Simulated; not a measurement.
System: 1T (CdI2-type) HfS₂. Method: revPBE (plane waves, PAW).

Run with plane-wave cutoff 520 eV, 12×12×6 k mesh (along the axes of the cell as run), Fermi–Dirac smearing 0.01 eV, scalar-relativistic PAW data made under PBE.

Properties against volume:

Shape and atoms are relaxed at each volume.

```csv
V (Å³/atom),P (GPa),smallest gap on the k mesh (eV),c (Å),a (Å)
31.450,0.04,1.394,8.056,3.677
32.105,0.03,1.397,8.223,3.678
32.760,0.00,1.402,8.386,3.679
33.415,0.00,1.405,8.552,3.679
34.071,-0.01,1.406,8.719,3.679
```

Measured, for comparison: band gap 1.8 eV (temperature not stated, not corrected to a static lattice, fundamental, indirect, our sources range from 1.80 to 1.96; as tabulated in Rybak et al. (2022), arXiv:2210.12074).

Note: revPBE has no dispersion term and hardly binds the layers. The relaxed cell (32.760 Å³/atom) is far larger than that of the real crystal, almost wholly through a too long c axis. All rows therefore describe nearly separate layers, not HfS₂ at its real layer spacing, and the gaps belong to that geometry. The energy minimum is very shallow, and the pressures are close to numerical noise, so they fix no reliable equilibrium volume or bulk modulus.

Spin–orbit coupling is not included.
